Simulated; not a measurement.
# CH₄O (triplet): correlated methods under varied settings at distance O1–H3 along a hydrogen transfer = 1.084 Å

What do other methods and options give for CH₄O (triplet) at this geometry, and how long do they take?

Program: an electronic-structure code, Gaussian basis. Level of theory: the settings change from run to run. These are calculated values, not measurements.

9 further runs of the same task are left out: 7 that didn't finish, 2 set aside as unsound or not needed.

## 1. The geometry

The geometry derives from fragments relaxed apart (PBE0/def2-TZVP) and kept rigid, so it is no stationary point. A hydrogen atom is moved between rigid fragments.

6 atoms, charge 0, spin multiplicity 3.

Atoms are counted from 1 here; the program's logs count them from 0.

Bond lengths: O1–H2 0.960 Å, O1–H3 1.084 Å, H3–C4 1.255 Å, C4–H5 1.079 Å, C4–H6 1.079 Å. Angles: H2–O1–H3 105.1°, O1–H3–C4 180.0°, H3–C4–H5 112.6°, H3–C4–H6 112.6°, H5–C4–H6 134.8°.

## 2. CCSD/6-31G*

File in.yaml:

```yaml
crystal:
  periodic: [false, false, false]
  atoms:
    - {symbol: O, position_ang: [-1.076249, -0.029147, 0.000000]}
    - {symbol: H, position_ang: [-1.325558, 0.897428, 0.000000]}
    - {symbol: H, position_ang: [0.007751, -0.029147, 0.000000]}
    - {symbol: C, position_ang: [1.262751, -0.029147, 0.000000]}
    - {symbol: H, position_ang: [1.677220, -0.029147, 0.996161]}
    - {symbol: H, position_ang: [1.677219, -0.029147, -0.996161]}
basis:
  gaussian: {orbitals: "6-31G*", point_charges: [{charge: -0.50, position_ang: [6.050, -0.617, -0.559]}]}
magnetization: {spin_polarized: false, initial_magnetization: 2}
hamiltonian: {xc: {name: B3LYP}}
correlation: {method: ccsd, electrons: outside_noble_gas}
output: {forces: true}
```

On the command line:

```bash
dft run in.yaml --threads 1 --pin off --events-out ev --progress --plain --max-ram 2393MiB
```

What it wrote:

```text
Functional definition: B3LYP
  name "B3LYP"
  cite "Stephens, Devlin, Chabalowski & Frisch, J. Phys. Chem. 98, 11623 (1994) doi:10.1021/j100096a001"
  cite "Becke, Phys. Rev. A 38, 3098 (1988) doi:10.1103/PhysRevA.38.3098"
  cite "Lee, Yang & Parr, Phys. Rev. B 37, 785 (1988) doi:10.1103/PhysRevB.37.785"
  cite "Vosko, Wilk & Nusair, Can. J. Phys. 58, 1200 (1980) doi:10.1139/p80-159"
  parameter a0 = 0.2
  parameter ax = 0.72
  parameter ac = 0.81
  exchange = (1 - a0 - ax)*slater_x + ax*b88_x + a0*exact_x
  correlation = (1 - ac)*vwn_rpa_c + ac*lyp_c
395 factors; integrals over basis functions are off by at most 7.8e-4 eV
mean field evaluation 1: about -3140.2179 eV, gradient 4.5e1 eV
mean field evaluation 2: about -3140.3297 eV, gradient 4.5e1 eV
mean field evaluation 4: about -3140.5250 eV, gradient 3.4e1 eV
mean field evaluation 8: about -3144.1734 eV, gradient 4.9e-1 eV
mean field evaluation 16: about -3144.1808 eV, gradient 8.2e-5 eV
mean field -3144.18078294 eV, -115.5465125708 hartree, gradient 9.7e-7 eV, S^2 2.000000; 0 other end points of the search recorded, 0 dependent functions left out
mean field evaluation 32: about -3126.3617 eV, gradient 7.9e-4 eV
2 core orbitals not correlated: weight in the atoms' cores, before any rotation towards them, 1.000 or more for the frozen orbitals, at most 0.000 for the correlated occupied ones
reference -3125.68557294 eV, -114.8668261398 hartree; 8, 6 occupied and 28, 30 virtual orbitals, 395 factors
second order -8.14605963 eV of doubles, -0.41069827 eV of singles
cycle   1  -8.71826093 eV  change   -1.6e-1 eV  update   6.1e-2
cycle   2  -8.93643145 eV  change   -2.2e-1 eV  update   2.1e-2
cycle   3  -9.00284742 eV  change   -6.6e-2 eV  update   8.5e-3
cycle   4  -9.00676253 eV  change   -3.9e-3 eV  update   3.3e-3
cycle   5  -9.00737518 eV  change   -6.1e-4 eV  update   1.4e-3
cycle   6  -9.00721817 eV  change    1.6e-4 eV  update   5.7e-4
cycle   7  -9.00728313 eV  change   -6.5e-5 eV  update   2.3e-4
cycle   8  -9.00738812 eV  change   -1.0e-4 eV  update   9.4e-5
cycle   9  -9.00738257 eV  change    5.5e-6 eV  update   3.8e-5
cycle  10  -9.00737509 eV  change    7.5e-6 eV  update   1.3e-5
cycle  11  -9.00738054 eV  change   -5.5e-6 eV  update   5.1e-6
cycle  12  -9.00737855 eV  change    2.0e-6 eV  update   1.5e-6
cycle  13  -9.00737911 eV  change   -5.6e-7 eV  update   5.3e-7
the calculation of the forces begins
Total energy: -3134.69295205 eV, -115.1978412166 hartree
Atom 0 at    -1.076249    -0.029147     0.000000 Å, force    -1.108810    -0.931943     0.005440 eV/Å
Atom 1 at    -1.325558     0.897428     0.000000 Å, force     0.053006     0.816992    -0.002531 eV/Å
Atom 2 at     0.007751    -0.029147     0.000000 Å, force    -1.365111     0.010737    -0.001526 eV/Å
Atom 3 at     1.262751    -0.029147     0.000000 Å, force     1.650445     0.180228    -0.001974 eV/Å
Atom 4 at     1.677220    -0.029147     0.996161 Å, force     0.391586    -0.041760    -0.050098 eV/Å
Atom 5 at     1.677219    -0.029147    -0.996161 Å, force     0.401917    -0.043962     0.049180 eV/Å
Dipole moment:     0.392388     0.333336    -0.004973 e Å
```

Wall time 3 s (1 thread of Intel Xeon Platinum 8488C, shared host).

From the report: correlation -9.0074 eV; T1 0.020; largest double amplitude 0.04. The orbitals are Kohn-Sham ones, so correlation energy and T1 don't compare with those on Hartree-Fock orbitals.

## 3. CCSD(T) on UHF/6-31G*

Changes to in.yaml since step 2:

```diff
@@ -10,6 +10,5 @@
 basis:
-  gaussian: {orbitals: "6-31G*", point_charges: [{charge: -0.50, position_ang: [6.050, -0.617, -0.559]}]}
-magnetization: {spin_polarized: false, initial_magnetization: 2}
-hamiltonian: {xc: {name: B3LYP}}
-correlation: {method: ccsd, electrons: outside_noble_gas}
-output: {forces: true}
+  gaussian: {orbitals: "6-31G*"}
+magnetization: {spin_polarized: true, initial_magnetization: 2}
+correlation: {method: ccsd_t, electrons: outside_noble_gas}
+scf: {lower_state_search: off}
```

The command is unchanged.

What it wrote:

```text
Functional definition: HF
  name "HF"
  cite "Fock, Z. Phys. 61, 126 (1930) doi:10.1007/BF01340294"
  parent pbe
  exchange = exact_x
  correlation = 0
these checks for a lower state are left out or cut short: stability, starts, cluster_reference, orbital_swaps, neighbouring_geometries, increment
395 factors; integrals over basis functions are off by at most 7.8e-4 eV
mean field evaluation 1: about -3124.0425 eV, gradient 2.1e1 eV
mean field evaluation 2: about -3124.0444 eV, gradient 2.1e1 eV
mean field evaluation 4: about -3126.2098 eV, gradient 2.7e0 eV
mean field evaluation 8: about -3126.2975 eV, gradient 1.3e-1 eV
mean field -3126.29791008 eV, -114.8893291146 hartree, gradient 2.6e-6 eV, S^2 2.040753; 0 other end points of the search recorded, 0 dependent functions left out
2 core orbitals not correlated: weight in the atoms' cores, before any rotation towards them, 1.000 or more for the frozen orbitals, at most 0.000 for the correlated occupied ones
reference -3126.29791008 eV, -114.8893291146 hartree; 8, 6 occupied and 28, 30 virtual orbitals, 395 factors
second order -7.63455631 eV of doubles, -0.00000000 eV of singles
cycle   1  -8.08406145 eV  change   -4.5e-1 eV  update   6.0e-2
cycle   2  -8.34054339 eV  change   -2.6e-1 eV  update   2.2e-2
cycle   3  -8.39358833 eV  change   -5.3e-2 eV  update   9.5e-3
cycle   4  -8.39486948 eV  change   -1.3e-3 eV  update   3.1e-3
cycle   5  -8.39489473 eV  change   -2.5e-5 eV  update   1.2e-3
cycle   6  -8.39504027 eV  change   -1.5e-4 eV  update   4.6e-4
cycle   7  -8.39508720 eV  change   -4.7e-5 eV  update   1.8e-4
cycle   8  -8.39512799 eV  change   -4.1e-5 eV  update   7.8e-5
cycle   9  -8.39512562 eV  change    2.4e-6 eV  update   3.3e-5
cycle  10  -8.39512088 eV  change    4.7e-6 eV  update   1.5e-5
perturbative correction -0.13809292 eV, -0.0050748212 hartree
Total energy: -3134.83112388 eV, -115.2029189377 hartree
Checks for a lower state left out: stability, starts, cluster_reference, orbital_swaps, neighbouring_geometries, increment
```

Wall time 0.69 s (1 thread of Intel Xeon Platinum 8488C, shared host).

From the report: ⟨S²⟩ of the determinant 2.041 (pure triplet: 2.00); correlation -8.5332 eV; T1 0.013; largest double amplitude 0.04.

## 4. CCSD on ROHF/cc-pVDZ

Changes to in.yaml since step 3:

```diff
@@ -10,5 +10,5 @@
 basis:
-  gaussian: {orbitals: "6-31G*"}
-magnetization: {spin_polarized: true, initial_magnetization: 2}
-correlation: {method: ccsd_t, electrons: outside_noble_gas}
-scf: {lower_state_search: off}
+  gaussian: {orbitals: cc-pVDZ}
+magnetization: {spin_polarized: false, initial_magnetization: 2}
+correlation: {method: ccsd, electrons: outside_noble_gas}
+output: {forces: true}
```

Same command.

What it wrote:

```text
Functional definition: HF
  name "HF"
  cite "Fock, Z. Phys. 61, 126 (1930) doi:10.1007/BF01340294"
  parent pbe
  exchange = exact_x
  correlation = 0
433 factors; integrals over basis functions are off by at most 1.4e-3 eV
mean field evaluation 1: about -3124.3436 eV, gradient 2.9e1 eV
mean field evaluation 2: about -3124.3747 eV, gradient 2.9e1 eV
mean field evaluation 4: about -3126.4261 eV, gradient 3.0e0 eV
mean field evaluation 8: about -3126.4744 eV, gradient 3.4e-1 eV
mean field evaluation 16: about -3126.4766 eV, gradient 1.9e-6 eV
mean field evaluation 32: about -3124.3233 eV, gradient 8.8e-7 eV
mean field evaluation 64: about -3124.3233 eV, gradient 1.2e-3 eV
mean field evaluation 96: about -3126.4740 eV, gradient 3.5e-1 eV
mean field evaluation 128: about -3117.5761 eV, gradient 3.5e0 eV
mean field evaluation 160: about -3120.7685 eV, gradient 3.5e0 eV
mean field evaluation 192: about -3118.1184 eV, gradient 7.8e-1 eV
mean field evaluation 224: about -3115.8946 eV, gradient 3.6e-2 eV
mean field -3126.47657277 eV, -114.8958948474 hartree, gradient 1.9e-6 eV, S^2 2.000000; 3 other end points of the search recorded, 0 dependent functions left out
mean field evaluation 256: about -3124.5309 eV, gradient 2.0e-3 eV
determinant -3126.47657277 eV, -114.8958948474 hartree, with singles and doubles -3136.10659425 eV, -115.2497916091 hartree
determinant -3124.32334717 eV, -114.8167652660 hartree, with singles and doubles -3133.40225470 eV, -115.1504089639 hartree
2 core orbitals not correlated: weight in the atoms' cores, before any rotation towards them, 1.000 or more for the frozen orbitals, at most 0.000 for the correlated occupied ones
reference -3126.47657277 eV, -114.8958948474 hartree; 8, 6 occupied and 38, 40 virtual orbitals, 433 factors
second order -8.70887184 eV of doubles, -0.19696967 eV of singles
cycle   1  -9.62990643 eV  change    1.2e-4 eV  update   1.1e-3
cycle   2  -9.63005043 eV  change   -1.4e-4 eV  update   6.7e-4
cycle   3  -9.62977025 eV  change    2.8e-4 eV  update   3.8e-4
cycle   4  -9.62982860 eV  change   -5.8e-5 eV  update   1.3e-4
cycle   5  -9.63004870 eV  change   -2.2e-4 eV  update   3.4e-5
cycle   6  -9.63011400 eV  change   -6.5e-5 eV  update   1.3e-5
cycle   7  -9.63010492 eV  change    9.1e-6 eV  update   3.7e-6
cycle   8  -9.63010212 eV  change    2.8e-6 eV  update   1.4e-6
the calculation of the forces begins
Total energy: -3136.10667490 eV, -115.2497945730 hartree
Atom 0 at    -1.076249    -0.029147     0.000000 Å, force    -1.045303    -0.832893     0.000000 eV/Å
Atom 1 at    -1.325558     0.897428     0.000000 Å, force     0.232722     0.635589     0.000000 eV/Å
Atom 2 at     0.007751    -0.029147     0.000000 Å, force    -1.458447     0.046169    -0.000000 eV/Å
Atom 3 at     1.262751    -0.029147     0.000000 Å, force     1.168796     0.222211     0.000000 eV/Å
Atom 4 at     1.677220    -0.029147     0.996161 Å, force     0.551116    -0.035538     0.347194 eV/Å
Atom 5 at     1.677219    -0.029147    -0.996161 Å, force     0.551116    -0.035538    -0.347194 eV/Å
Dipole moment:     0.285209     0.306539    -0.000000 e Å
```

Wall time 4.1 s (1 thread of Intel Xeon Platinum 8488C, shared host).

From the report: correlation -9.6301 eV; T1 0.023; largest double amplitude 0.04.

## 5. CCSD(T) on UHF/cc-pVDZ

Changes to in.yaml since step 4:

```diff
@@ -11,4 +11,3 @@
   gaussian: {orbitals: cc-pVDZ}
-magnetization: {spin_polarized: false, initial_magnetization: 2}
-correlation: {method: ccsd, electrons: outside_noble_gas}
-output: {forces: true}
+magnetization: {spin_polarized: true, initial_magnetization: 2}
+correlation: {method: ccsd_t, electrons: outside_noble_gas, diis_vectors: 4}
```

Launched as before.

What it wrote:

```text
Functional definition: HF
  name "HF"
  cite "Fock, Z. Phys. 61, 126 (1930) doi:10.1007/BF01340294"
  parent pbe
  exchange = exact_x
  correlation = 0
433 factors; integrals over basis functions are off by at most 1.4e-3 eV
mean field evaluation 1: about -3124.5961 eV, gradient 2.1e1 eV
mean field evaluation 2: about -3124.6308 eV, gradient 2.1e1 eV
mean field evaluation 4: about -3126.7828 eV, gradient 2.7e0 eV
mean field evaluation 8: about -3126.8698 eV, gradient 3.4e-1 eV
mean field evaluation 16: about -3126.8720 eV, gradient 2.6e-6 eV
mean field evaluation 32: about -3124.5309 eV, gradient 1.8e-6 eV
mean field evaluation 64: about -3124.5309 eV, gradient 1.5e-3 eV
mean field evaluation 96: about -3126.8712 eV, gradient 1.4e-1 eV
mean field evaluation 128: about -3119.1857 eV, gradient 5.1e-2 eV
mean field -3126.87197236 eV, -114.9104255142 hartree, gradient 2.6e-6 eV, S^2 2.039306; 3 other end points of the search recorded, 0 dependent functions left out
determinant -3126.87197236 eV, -114.9104255142 hartree, with singles and doubles -3136.11849077 eV, -115.2502287982 hartree
determinant -3124.53093175 eV, -114.8243938588 hartree, with singles and doubles -3133.40542145 eV, -115.1505253397 hartree
2 core orbitals not correlated: weight in the atoms' cores, before any rotation towards them, 1.000 or more for the frozen orbitals, at most 0.000 for the correlated occupied ones
reference -3126.87197236 eV, -114.9104255142 hartree; 8, 6 occupied and 38, 40 virtual orbitals, 433 factors
second order -8.41235565 eV of doubles, -0.00000000 eV of singles
cycle   1  -9.24667352 eV  change   -1.6e-4 eV  update   5.9e-4
cycle   2  -9.24681089 eV  change   -1.4e-4 eV  update   4.0e-4
cycle   3  -9.24672530 eV  change    8.6e-5 eV  update   1.6e-4
cycle   4  -9.24675961 eV  change   -3.4e-5 eV  update   6.6e-5
cycle   5  -9.24684750 eV  change   -8.8e-5 eV  update   2.2e-5
cycle   6  -9.24684687 eV  change    6.3e-7 eV  update   1.0e-5
perturbative correction -0.18362515 eV, -0.0067480998 hartree
Total energy: -3136.30244438 eV, -115.2569889686 hartree
```

Wall time 2.4 s (1 thread of Intel Xeon Platinum 8488C, shared host).

From the report: ⟨S²⟩ of the determinant 2.039 (pure triplet: 2.00); correlation -9.4305 eV; T1 0.013; largest double amplitude 0.04.

## 6. The runs in one table

Where basis and cores are those of an earlier UCCSDT(Q)/cc-pVDZ run (-3136.3405 eV), and the state is the same kind, the miss against it is given.

| level | correlated | functions | energy (eV) | from UCCSDT(Q) (meV) | time |
| --- | --- | --- | --- | --- | --- |
| CCSD/6-31G* (beside a point charge, on B3LYP orbitals) | outside noble gas | 38 | -3134.6930 |  | 3 s |
| CCSD(T) on UHF/6-31G* | outside noble gas | 38 | -3134.8311 |  | 0.69 s |
| CCSD on ROHF/cc-pVDZ | outside noble gas | 48 | -3136.1067 | 233.8 | 4.1 s |
| CCSD(T) on UHF/cc-pVDZ | outside noble gas | 48 | -3136.3024 | 38.0 | 2.4 s |

## 7. What came out

| quantity | value |
| --- | --- |
| runs | 4 |
| quickest | CCSD(T) on UHF/6-31G*, 0.69 s |
| slowest | CCSD on ROHF/cc-pVDZ, 4.1 s |

Total energies in different bases, with other cores or another treatment of relativity can't be set against each other. CCSD on ROHF/cc-pVDZ took 6 times as long as CCSD(T) on UHF/6-31G*; the jobs differ in more than the method. Among the correlated runs with a miss given, it spans +38 to +234 meV.
